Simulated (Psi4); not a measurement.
# CH4 (methane): a chain of runs

Aim: a geometry optimisation (singlet CH4, PBE0/def2-TZVPD), then a single-point energy (doublet [CH4]+, UPBE0/def2-TZVPD), then a structure relaxation (doublet [CH4]+, UPBE0/def2-TZVPD), then a single-point energy (doublet [CH4]−, UPBE0/def2-TZVPD), then a geometry optimisation (doublet [CH4]−, UPBE0/def2-TZVPD) of CH4. 

Program for the calculation: Psi4 1.11.

**The experiment to reproduce.**

From NIST CCCBDB, for the gas: adiabatic ionisation energy 12.61 eV.

The runs below are set against these values where they give the same quantity.

### 1 Starting point

CH4: 5 atoms, total charge 0, spin state singlet. As SMILES, `C`. Geometry: relaxed at PBE0-D4/def2-TZVP. The run starts from this shape.

Bond lengths: C1–H2 1.090 Å, C1–H3 1.090 Å, C1–H4 1.090 Å, C1–H5 1.090 Å. Angles: H2–C1–H3 109.5°, H2–C1–H4 109.5°, H2–C1–H5 109.5°, H3–C1–H4 109.5°, H3–C1–H5 109.5°, H4–C1–H5 109.5°.

### 2 A structure relaxation at PBE0/def2-TZVPD (density fitting) (run 1)

File run.py:

```python
import psi4

psi4.set_memory('1600 MB')
psi4.set_num_threads(1)
psi4.core.set_output_file('output.dat', False)

m = psi4.geometry("""
C
H 1 1.089655
H 1 1.089629 2 109.47002
H 1 1.089678 3 109.47246 2 120.00027
H 1 1.089619 3 109.4778 2 -119.99628
symmetry c1
""")

psi4.set_options({
    'reference': 'rks',
})

result, w = psi4.optimize("pbe0/def2-TZVPD", return_wfn=True)
print(f'pbe0/def2-TZVPD energy: {result:.10f} Eh')
print(m.to_string(dtype='xyz', units='Angstrom'))
for k, v in sorted(psi4.core.scalar_variables().items()):
    print(f'{k:45s} {v:18.10f}')
```

Command:

```console
$ python run.py
```

output.dat:

```text
[...]
  Running in c1 symmetry.
[...]
  Nuclear repulsion =   13.439763343910663
[...]
  Multiplicity = 1
[...]
  Nalpha       = 5
  Nbeta        = 5
[...]
    Number of basis functions: 73
[...]
   @DF-RKS iter   1:   -40.26397865225526   -2.81214e-01   9.08856e-03 DIIS/ADIIS
[...]
   @DF-RKS iter   7:   -40.47426523107859   -7.04787e-11   4.86116e-09 DIIS
[...]
    Orbital Energies [Eh]
    ---------------------
    Doubly Occupied:
       1A    -10.200540     2A     -0.714169     3A     -0.403635
       4A     -0.403615     5A     -0.403606
[...]
  @DF-RKS Final Energy:   -40.47426523107859
   => Energetics <=
    Nuclear Repulsion Energy =             13.4397633439106627
    One-Electron Energy =                 -79.8615824687794742
    Two-Electron Energy =                  31.1491944873224220
    DFT Exchange-Correlation Energy =      -5.2016405935321925
    Empirical Dispersion Energy =           0.0000000000000000
    VV10 Nonlocal Energy =                  0.0000000000000000
    Total Energy =                        -40.4742652310785900
[...]
 Multipole Moments:
 ------------------------------------------------------------------------------------
     Multipole            Electronic (a.u.)      Nuclear  (a.u.)        Total (a.u.)
 ------------------------------------------------------------------------------------
 L = 1.  Multiply by 2.5417464519 to convert [e a0] to [Debye]
 Dipole X            :          0.0000413           -0.0000293            0.0000120
 Dipole Y            :          0.0000645           -0.0000713           -0.0000068
 Dipole Z            :         -0.0000790            0.0000938            0.0000147
 Magnitude           :                                                    0.0000202
[...]
  -Total Gradient:
     Atom            X                  Y                   Z
    ------   -----------------  -----------------  -----------------
       1        0.000028560363     0.000017887401    -0.000017096843
       2        0.000006872125    -0.000001133514     0.000015057484
       3       -0.000004406778     0.000003533627     0.000004135028
       4       -0.000024549728    -0.000017344683    -0.000012056800
       5       -0.000005944101    -0.000003187638     0.000010569829
[...]
    Final optimized geometry and variables:
    Molecular point group: c1
    Full point group: C1
    Geometry (in Angstrom), charge = 0, multiplicity = 1:
    C
    H             1    1.089655
    H             1    1.089629      2  109.470020
    H             1    1.089678      3  109.472460      2  120.000270
    H             1    1.089619      3  109.477800      2 -119.996280
```

Standard output:

```text
Some dependencies such as QCElemental have not yet finished migration to pydantic v2. If issues are encountered please downgrade pydantic or upgrade QCElemental as appropriate
Optimizer: Optimization complete!
pbe0/def2-TZVPD energy: -40.4742652311 Eh
5
0 1 CH4
C                     0.000002623249     0.000006387524    -0.000008398925
H                     0.000002623249     0.000006387524     1.089646601075
H                     0.000002623249     1.027326071536    -0.363196538162
H                    -0.889706512894    -0.513686176306    -0.363238004842
H                     0.889670031814    -0.513722337904    -0.363112053505

CURRENT ENERGY                                    -40.4742652311
CURRENT REFERENCE ENERGY                          -40.4742652311
DD SOLVATION ENERGY                                 0.0000000000
DFT FUNCTIONAL TOTAL ENERGY                       -40.4742652311
DFT TOTAL ENERGY                                  -40.4742652311
DFT VV10 ENERGY                                     0.0000000000
DFT XC ENERGY                                      -5.2016405935
GRID ELECTRONS ALPHA                                5.0000012809
GRID ELECTRONS BETA                                 5.0000012809
GRID ELECTRONS TOTAL                               10.0000025619
NUCLEAR REPULSION ENERGY                           13.4397633439
ONE-ELECTRON ENERGY                               -79.8615824688
OPTIMIZATION ITERATIONS                             1.0000000000
PCM POLARIZATION ENERGY                             0.0000000000
PE ENERGY                                           0.0000000000
SCF ITERATION ENERGY                              -40.4742652311
SCF ITERATIONS                                      7.0000000000
SCF TOTAL ENERGY                                  -40.4742652311
TWO-ELECTRON ENERGY                                31.1491944873
XC GRID RADIAL POINTS                              75.0000000000
XC GRID SPHERICAL POINTS                          302.0000000000
XC GRID TOTAL POINTS                           110256.0000000000
```

It took 3.6 s on 1 thread of AMD EPYC 9R45 (Zen 5), shared host; peak memory 0.46 GiB.

### 3 The doublet cation: the energy at UPBE0/def2-TZVPD (density fitting) (run 2)

File ch4.xyz:

```xyz
5
CH4
C      0.000000     0.000000     0.000000
H      0.159000    -0.243200     1.050200
H     -1.006700     0.395200    -0.132900
H      0.119700    -0.899500    -0.603300
H      0.728100     0.747400    -0.313900
```

File calc.py:

```python
import psi4

psi4.set_memory(1600000000)
psi4.set_num_threads(1)
psi4.core.set_output_file('ch4.out', False)

with open('ch4.xyz') as f:
    atoms = ''.join(f.readlines()[2:])
geom = psi4.geometry('1 2\n' + atoms + 'symmetry c1')

psi4.set_options({
    'reference': 'uks',
})

e, wfn = psi4.energy("pbe0/def2-TZVPD", molecule=geom, return_wfn=True)
print(f'pbe0/def2-TZVPD energy: {e:.10f} Eh')
```

Command:

```console
$ python calc.py
```

ch4.out:

```text
[...]
  Running in c1 symmetry.
[...]
  Nuclear repulsion =   13.439764271567618
[...]
  Multiplicity = 2
[...]
  Nalpha       = 5
  Nbeta        = 4
[...]
    Number of basis functions: 73
[...]
   @DF-UKS iter   1:   -39.89934246854122    8.34214e-02   4.81261e-03 DIIS/ADIIS
[...]
   @DF-UKS iter  12:   -39.95694385081916   -1.95440e-08   1.64846e-07 DIIS
[...]
   @S^2 Observed:                7.538847470E-01
[...]
    Orbital Energies [Eh]
    ---------------------
    Alpha Occupied:
       1A    -10.602175     2A     -1.110553     3A     -0.812448
       4A     -0.777636     5A     -0.777615
    Alpha Virtual:
       6A     -0.196985     7A     -0.140863     8A     -0.138626
       9A     -0.138607    10A     -0.098228    11A     -0.093668
      12A     -0.093665    13A     -0.063130    14A     -0.054141
      15A      0.014516    16A      0.064785    17A      0.065592
      18A      0.065604    19A      0.091796    20A      0.108429
      21A      0.108430    22A      0.108684    23A      0.124781
      24A      0.128439    25A      0.128443    26A      0.208651
[...]
  @DF-UKS Final Energy:   -39.95694385081916
   => Energetics <=
    Nuclear Repulsion Energy =             13.4397642715676184
    One-Electron Energy =                 -76.0301861593315067
    Two-Electron Energy =                  27.5776355356114031
    DFT Exchange-Correlation Energy =      -4.9441574986666756
    Empirical Dispersion Energy =           0.0000000000000000
    VV10 Nonlocal Energy =                  0.0000000000000000
    Total Energy =                        -39.9569438508191652
[...]
 Multipole Moments:
 ------------------------------------------------------------------------------------
     Multipole            Electronic (a.u.)      Nuclear  (a.u.)        Total (a.u.)
 ------------------------------------------------------------------------------------
 L = 1.  Multiply by 2.5417464519 to convert [e a0] to [Debye]
 Dipole X            :         -0.0000515            0.0000702            0.0000186
 Dipole Y            :          0.0000578           -0.0000702           -0.0000124
 Dipole Z            :          0.0000995            0.0000702            0.0001696
 Magnitude           :                                                    0.0001711
[...]
```

The script printed:

```text
pbe0/def2-TZVPD energy: -39.9569438508 Eh
```

Wall time 4.5 s (1 thread of AMD EPYC 9R45 (Zen 5), shared host); peak memory 0.44 GiB.

### 4 The doublet cation: a structure relaxation at UPBE0/def2-TZVPD (density fitting) (run 3)

File calc.py:

```python
import psi4

psi4.set_memory(1600000000)
psi4.set_num_threads(1)
psi4.core.set_output_file('output.dat', False)

molecule = psi4.geometry("""
1 2
C      0.000000     0.000000     0.000000
H      0.159000    -0.243200     1.050200
H     -1.006700     0.395200    -0.132900
H      0.119700    -0.899500    -0.603300
H      0.728100     0.747400    -0.313900
units angstrom
symmetry c1
""")

psi4.set_options({
    'reference': 'uks',
    'geom_maxiter': 50,
})

energy_value = psi4.optimize("pbe0/def2-TZVPD")
print(f'total energy {energy_value:.8f} hartree = {energy_value * 27.211386:.5f} eV')
print(molecule.to_string(dtype='xyz', units='Angstrom'))
```

Command:

```console
$ python calc.py
```

output.dat:

```text
[...]
  Running in c1 symmetry.
[...]
  Nuclear repulsion =   13.439764271567618
[...]
  Multiplicity = 2
[...]
  Nalpha       = 5
  Nbeta        = 4
[...]
    Number of basis functions: 73
[...]
   @DF-UKS iter   1:   -39.89934246854122    8.34214e-02   4.81261e-03 ADIIS/DIIS
[...]
   @DF-UKS iter   5:   -40.01238160244201   -1.97744e-11   7.97107e-09 DIIS
[...]
   @S^2 Observed:                7.525883729E-01
[...]
  @DF-UKS Final Energy:   -40.01238160244201
   => Energetics <=
    Nuclear Repulsion Energy =             13.1062767387084982
    One-Electron Energy =                 -75.5490777597060514
    Two-Electron Energy =                  27.3494938351341332
    DFT Exchange-Correlation Energy =      -4.9190744165785913
    Empirical Dispersion Energy =           0.0000000000000000
    VV10 Nonlocal Energy =                  0.0000000000000000
    Total Energy =                        -40.0123816024420051
[...]
 Multipole Moments:
 ------------------------------------------------------------------------------------
     Multipole            Electronic (a.u.)      Nuclear  (a.u.)        Total (a.u.)
 ------------------------------------------------------------------------------------
 L = 1.  Multiply by 2.5417464519 to convert [e a0] to [Debye]
 Dipole X            :         -0.0000168            0.0001219            0.0001051
 Dipole Y            :         -0.0000006            0.0000502            0.0000496
 Dipole Z            :         -0.0000133            0.0000873            0.0000740
 Magnitude           :                                                    0.0001378
[...]
  -Total Gradient:
     Atom            X                  Y                   Z
    ------   -----------------  -----------------  -----------------
       1       -0.000001060682     0.000000546400    -0.000000965798
       2        0.000003789808    -0.000027776905    -0.000021003332
       3        0.000024921968     0.000022530378    -0.000009225530
       4        0.000005126268    -0.000005952111     0.000034349873
       5       -0.000032777331     0.000010652179    -0.000003155191
[...]
    Final optimized geometry and variables:
    Molecular point group: c1
    Full point group: C1
    Geometry (in Angstrom), charge = 1, multiplicity = 2:
    C           -0.000010922198    -0.000004497825    -0.000007823982
    H            0.105027084222     0.055484635502     1.113940663098
    H           -1.112979851642     0.125355136776    -0.023252610899
    H            0.058314922595    -0.724887286895    -0.852124017778
    H            0.949767893569     0.544101069451    -0.238470875608
[...]
```

On the terminal:

```text
Some dependencies such as QCElemental have not yet finished migration to pydantic v2. If issues are encountered please downgrade pydantic or upgrade QCElemental as appropriate
	Previous geometry is closer to target in internal coordinates, so using that one.

	Best geometry has RMS(Delta(q)) = 4.53e-04

	Change in internal coordinate of 5.33e-01 exceeds limit of 5.00e-01.
	Skipping Hessian update for step 1.
	Previous geometry is closer to target in internal coordinates, so using that one.

	Best geometry has RMS(Delta(q)) = 5.44e-07

Optimizer: Optimization complete!
total energy -40.01238160 hartree = -1088.79236 eV
5
1 2 CH4
C                    -0.000010922198    -0.000004497825    -0.000007823982
H                     0.105027084222     0.055484635502     1.113940663098
H                    -1.112979851642     0.125355136776    -0.023252610899
H                     0.058314922595    -0.724887286895    -0.852124017778
H                     0.949767893569     0.544101069451    -0.238470875608
```

Wall time 25 s (1 thread of AMD EPYC 9R45 (Zen 5), shared host); peak memory 0.48 GiB.

Steps, from the record of the run:

```csv
step,energy from the first frame kept (eV),largest force (eV/Å)
0,0.0000,2.9470
1,-0.9762,1.3609
2,-1.3643,0.6924
3,-1.4838,0.2822
4,-1.5056,0.0963
5,-1.5083,0.0288
6,-1.5085,0.0088
7,-1.5085,0.0018
```

After the run. Bond lengths: C1–H2 1.120 Å, C1–H3 1.120 Å, C1–H4 1.120 Å, C1–H5 1.120 Å. Angles: H2–C1–H3 96.2°, H2–C1–H4 141.6°, H2–C1–H5 96.2°, H3–C1–H4 96.2°, H3–C1–H5 141.6°, H4–C1–H5 96.2°.

### 5 The doublet anion: a single-point energy at UPBE0/def2-TZVPD (density fitting) (run 4)

File calc.dat:

```
memory 1600 MB

molecule {
  -1 2
  C      0.000000     0.000000     0.000000
  H      0.159000    -0.243200     1.050200
  H     -1.006700     0.395200    -0.132900
  H      0.119700    -0.899500    -0.603300
  H      0.728100     0.747400    -0.313900
  symmetry c1
}

set {
  basis def2-TZVPD
  reference uks
}

energy("pbe0")
```

Command:

```console
$ psi4 calc.dat calc.out -n 1
```

calc.out:

```text
[...]
  Running in c1 symmetry.
[...]
  Nuclear repulsion =   13.439764271567618
[...]
  Multiplicity = 2
[...]
  Nalpha       = 6
  Nbeta        = 5
[...]
    Number of basis functions: 73
[...]
   @DF-UKS iter   1:   -40.08581830540998   -1.03054e-01   1.04856e-02 DIIS/ADIIS
[...]
   @DF-UKS iter   7:   -40.41629539723685   -4.63895e-08   6.47769e-07 DIIS
[...]
   @S^2 Observed:                7.501518980E-01
[...]
    Orbital Energies [Eh]
    ---------------------
    Alpha Occupied:
       1A    -10.011326     2A     -0.530197     3A     -0.219356
       4A     -0.219337     5A     -0.219328     6A      0.099455
    Alpha Virtual:
       7A      0.220410     8A      0.220411     9A      0.220414
      10A      0.256562    11A      0.256564    12A      0.256569
      13A      0.302208    14A      0.302218    15A      0.351492
      16A      0.399320    17A      0.441937    18A      0.441938
      19A      0.441940    20A      0.444482    21A      0.444483
      22A      0.444502    23A      0.459940    24A      0.459949
      25A      0.459951    26A      0.559764    27A      0.559766
[...]
  @DF-UKS Final Energy:   -40.41629539723685
   => Energetics <=
    Nuclear Repulsion Energy =             13.4397642715676184
    One-Electron Energy =                 -81.6541258690720326
    Two-Electron Energy =                  33.0815261385308332
    DFT Exchange-Correlation Energy =      -5.2834599382632623
    Empirical Dispersion Energy =           0.0000000000000000
    VV10 Nonlocal Energy =                  0.0000000000000000
    Total Energy =                        -40.4162953972368513
[...]
 Multipole Moments:
 ------------------------------------------------------------------------------------
     Multipole            Electronic (a.u.)      Nuclear  (a.u.)        Total (a.u.)
 ------------------------------------------------------------------------------------
 L = 1.  Multiply by 2.5417464519 to convert [e a0] to [Debye]
 Dipole X            :         -0.0000748            0.0000702           -0.0000046
 Dipole Y            :          0.0000574           -0.0000702           -0.0000128
 Dipole Z            :         -0.0000630            0.0000702            0.0000072
 Magnitude           :                                                    0.0000154
[...]
```

Run time: 3.6 s. Hardware: 1 thread of AMD EPYC 9R45 (Zen 5), shared host; peak memory 0.44 GiB.

### 6 The doublet anion: a structure relaxation at UPBE0/def2-TZVPD (density fitting) (run 5)

File ch4.in:

```
memory 1600 mb

molecule {
  -1 2
  C      0.000000     0.000000     0.000000
  H      0.159000    -0.243200     1.050200
  H     -1.006700     0.395200    -0.132900
  H      0.119700    -0.899500    -0.603300
  H      0.728100     0.747400    -0.313900
  symmetry c1
}

set {
  basis        def2-TZVPD
  reference    uks
  geom_maxiter 50
}

e, wfn = optimize("pbe0", return_wfn=True)
```

Command:

```console
$ psi4 -n 1 ch4.in ch4.out
```

ch4.out:

```text
[...]
  Running in c1 symmetry.
[...]
  Nuclear repulsion =   13.439764271567618
[...]
  Multiplicity = 2
[...]
  Nalpha       = 6
  Nbeta        = 5
[...]
    Number of basis functions: 73
[...]
   @DF-UKS iter   1:   -40.08581830540998   -1.03054e-01   1.04856e-02 ADIIS/DIIS
[...]
   @DF-UKS iter   8:   -40.41644637673809   -2.99138e-12   4.91343e-09 DIIS
[...]
   @S^2 Observed:                7.501593276E-01
[...]
  @DF-UKS Final Energy:   -40.41644637673809
   => Energetics <=
    Nuclear Repulsion Energy =             13.3457165547583649
    One-Electron Energy =                 -81.4776665764613881
    Two-Electron Energy =                  32.9908288128039686
    DFT Exchange-Correlation Energy =      -5.2753251678390445
    Empirical Dispersion Energy =           0.0000000000000000
    VV10 Nonlocal Energy =                  0.0000000000000000
    Total Energy =                        -40.4164463767380937
[...]
 Multipole Moments:
 ------------------------------------------------------------------------------------
     Multipole            Electronic (a.u.)      Nuclear  (a.u.)        Total (a.u.)
 ------------------------------------------------------------------------------------
 L = 1.  Multiply by 2.5417464519 to convert [e a0] to [Debye]
 Dipole X            :         -0.0000414            0.0000484            0.0000071
 Dipole Y            :          0.0000226           -0.0000323           -0.0000096
 Dipole Z            :         -0.0000370            0.0000499            0.0000130
 Magnitude           :                                                    0.0000176
[...]
  -Total Gradient:
     Atom            X                  Y                   Z
    ------   -----------------  -----------------  -----------------
       1       -0.000007110986     0.000005136883    -0.000007368113
       2       -0.000023037488     0.000038632152    -0.000159988665
       3        0.000154337269    -0.000062875204     0.000022374334
       4       -0.000016483926     0.000136615268     0.000093152241
       5       -0.000108081403    -0.000117611137     0.000051018851
[...]
    Final optimized geometry and variables:
    Molecular point group: c1
    Full point group: C1
    Geometry (in Angstrom), charge = -1, multiplicity = 2:
    C           -0.000004338984     0.000002892166    -0.000004472832
    H            0.160104739722    -0.244930432260     1.057587614570
    H           -1.013802424732     0.398007959762    -0.133856526309
    H            0.120530825829    -0.905813984602    -0.607532596065
    H            0.733218522718     0.752702020579    -0.316145234957
    Psi4 run time: 0:00:07.35
```

On the terminal:

```text
Optimizer: Optimization complete!
```

Wall time 8.4 s (1 thread of AMD EPYC 9R45 (Zen 5), shared host); peak memory 0.49 GiB.

After the run. Bond lengths: C1–H2 1.097 Å, C1–H3 1.097 Å, C1–H4 1.097 Å, C1–H5 1.097 Å. Angles: H2–C1–H3 109.5°, H2–C1–H4 109.5°, H2–C1–H5 109.5°, H3–C1–H4 109.5°, H3–C1–H5 109.5°, H4–C1–H5 109.5°.

### 7 What came out

| quantity | value |
| --- | --- |
| run 1, PBE0/def2-TZVPD: total energy at the end | -40.47427 Eh |
| run 1, PBE0/def2-TZVPD: dipole moment | 0.00 D |
| run 1, PBE0/def2-TZVPD: HOMO energy | -10.98 eV |
| run 1, PBE0/def2-TZVPD: LUMO energy | 0.57 eV |
| run 1, PBE0/def2-TZVPD: HOMO–LUMO gap | 11.56 eV |
| doublet cation, run 2: total energy | -39.95694 Eh |
| doublet cation, run 2: HOMO energy (highest over α and β) | -20.41 eV |
| doublet cation, run 2: LUMO energy (lowest over α and β) | -17.18 eV |
| doublet cation, run 2: ⟨S²⟩ | 0.754 |
| doublet cation, run 3: total energy at the end | -40.01238 Eh |
| doublet cation, run 3: HOMO energy (highest over α and β) | -18.64 eV |
| doublet cation, run 3: LUMO energy (lowest over α and β) | -13.83 eV |
| doublet cation, run 3: ⟨S²⟩ | 0.753 |
| doublet anion, run 4: total energy | -40.41630 Eh |
| doublet anion, run 4: HOMO energy (highest over α and β) | 2.71 eV |
| doublet anion, run 4: LUMO energy (lowest over α and β) | 4.21 eV |
| doublet anion, run 4: ⟨S²⟩ | 0.750 |
| doublet anion, run 5: total energy at the end | -40.41645 Eh |
| doublet anion, run 5: HOMO energy (highest over α and β) | 2.70 eV |
| doublet anion, run 5: LUMO energy (lowest over α and β) | 4.20 eV |
| doublet anion, run 5: ⟨S²⟩ | 0.750 |
| adiabatic electron affinity (to the doublet anion, no zero-point term) | -1.573 eV |
| adiabatic ionisation energy (to the doublet cation, no zero-point term) | 12.568 eV |

The adiabatic electron affinity (to the doublet anion, no zero-point term) is −1.57 eV (−36 kcal/mol). A negative value puts this state of the anion above the relaxed parent: the electron is not bound at this level, and such a value depends on the basis. The adiabatic ionisation energy (to the doublet cation, no zero-point term) is 12.57 eV (290 kcal/mol). The measured adiabatic value is 12.61 eV (NIST CCCBDB), which includes the change in zero-point energy. The optimisation (doublet cation, run 3) took 8 steps and changed the energy by -1.509 eV. The HOMO (doublet anion, run 4) lies at positive energy, 2.71 eV; only total energies tell whether the electron is bound.
